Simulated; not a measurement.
Wurtzite BeO, band gap

Reference value: 11.29 eV (measured, zero-point renormalisation of 699 meV (computed, non-adiabatic AHC, without the lattice-expansion part) added back here; inputs from Miglio et al. (2020), arXiv:2011.12765).

Which of these levels comes closest to the reference?
A) r²SCAN-D4
B) LDA
C) G0W0@HSE06
D) rVV10

C, G0W0@HSE06

```csv
level (code),value (eV),cell (Å³/atom),error (eV)
LDA,7.54 (direct),6.90,-3.75
rVV10,7.45 (direct),7.05,-3.84
r²SCAN-D4,8.64 (direct),6.79,-2.65
G0W0@HSE06,11.47 (direct),6.90,+0.18
```

Of the ranked levels G0W0@HSE06 (+0.18 eV) comes nearest. Farthest off among them: rVV10 (-3.84 eV). Of the ranked levels only G0W0@HSE06 lands within 0.5 eV.

Density-functional gaps are differences of (generalised) Kohn–Sham levels of a static lattice; semilocal ones lie below quasiparticle gaps as a rule. Measured gaps hold zero-point and thermal shifts unless a correction is named.  G0W0@HSE06: GW on a hybrid start was not checked against another program. Values are at the measured cell; rVV10 at the level's own equilibrium cell; r²SCAN-D4 at the level's own equilibrium cell. Cutoffs differ between the levels. The program's density-functional and Hartree–Fock values are scalar-relativistic unless marked +SOC, with PAW data made under PBE.

Differences are worked out from the printed values.
